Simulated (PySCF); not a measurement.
# PBE0/cc-pVTZ run of OF2 (oxygen difluoride)

Aim: the vertical ionisation energy of OF2 (oxygen difluoride) at PBE0/cc-pVTZ, from 2 runs. The job is set up through a Python script.

The calculation is run with PySCF 2.14.0.

1 further run of the same task is left out (set aside as unsound or not needed).

**Measured values to compare with.**

From NIST CCCBDB, for the gas: dipole moment 0.3 D.

How close the calculation comes is told below.

## (1) Starting point

OF2: 3 atoms, total charge 0, spin state singlet. SMILES: `FOF`. Geometry: relaxed at PBE0-D4/def2-TZVP.

Bond lengths: F1–O2 1.381 Å, O2–F3 1.381 Å. Angles: F1–O2–F3 103.9°.

## (2) A single-point energy at PBE0/cc-pVTZ

Input file job.py:

```python
# oxygen difluoride
from pyscf import gto, dft

mol = gto.M(
    atom='''
F        0.953290      -0.339960       0.488270
O        0.000520       0.563910       0.062040
F       -0.953810      -0.223960      -0.550310
''',
    max_memory=1860,
    verbose=3,
    basis='cc-pvtz',
)

ks = dft.RKS(mol)
ks.xc = 'pbe0'
ks.conv_tol = 1e-10
ks.grids.level = 5
ks.kernel()
if not ks.converged:
    ks = ks.newton().run(ks.mo_coeff, ks.mo_occ)

etot = ks.e_tot
print('Final energy', etot)
```

Run with:

```
$ OMP_NUM_THREADS=1 python job.py
```

The program printed:

```text
converged SCF energy = -274.500214740986
Final energy -274.50021474098554
```

Wall time 8.7 s (1 thread of Arm Neoverse V1, shared host); peak memory 0.43 GiB.

## (3) The doublet cation

Input file start.xyz:

```xyz
3
F2O
F      0.953290    -0.339960     0.488270
O      0.000520     0.563910     0.062040
F     -0.953810    -0.223960    -0.550310
```

Input file calc.py:

```python
from pyscf import gto, dft

mol = gto.M(
    atom='start.xyz',
    charge=1,
    basis='cc-pvtz',
    verbose=3,
    spin=1,
    max_memory=1860,
)

mf = dft.UKS(mol, xc='pbe0')
mf.conv_tol = 1e-10
mf.grids.level = 5
mf.kernel()
if not mf.converged:
    mf = mf.newton().run(mf.mo_coeff, mf.mo_occ)

e_tot = mf.e_tot
print(f'total energy: {e_tot:.8f} hartree')
```

Run with:

```
$ OMP_NUM_THREADS=1 python calc.py
```

The program printed:

```text
converged SCF energy = -274.020929412874  <S^2> = 0.75447305  2S+1 = 2.0044681
total energy: -274.02092941 hartree
```

Wall time 19 s (1 thread of Arm Neoverse V1, shared host); peak memory 0.44 GiB.

## (4) Outcome

Level: PBE0/cc-pVTZ.

```
                                          quantity          value
                         singlet OF2: total energy  -274.50021 Eh
                        singlet OF2: dipole moment         0.26 D
                          singlet OF2: HOMO energy       -9.54 eV
                          singlet OF2: LUMO energy       -1.78 eV
                        singlet OF2: HOMO–LUMO gap        7.76 eV
                      doublet cation: total energy  -274.02093 Eh
doublet cation: HOMO energy (highest over α and β)      -21.93 eV
 doublet cation: LUMO energy (lowest over α and β)      -16.52 eV
                              doublet cation: ⟨S²⟩          0.754
vertical ionisation energy (to the doublet cation)      13.042 eV
```

What this shows: Removing an electron at fixed nuclei costs 13.04 eV (1258 kJ/mol). The negative HOMO energy of the first species, 9.54 eV, lies 3.50 eV below that difference. Mulliken charges (singlet OF2) run from -0.07 on F1 to +0.13 on O2; they depend strongly on the basis. At PBE0/cc-pVTZ: The measured dipole moment is 0.30 D (NIST CCCBDB); the computed value is 0.04 D (13 %) too low. Mulliken charges (doublet cation) run from +0.23 on F1 to +0.53 on O2.
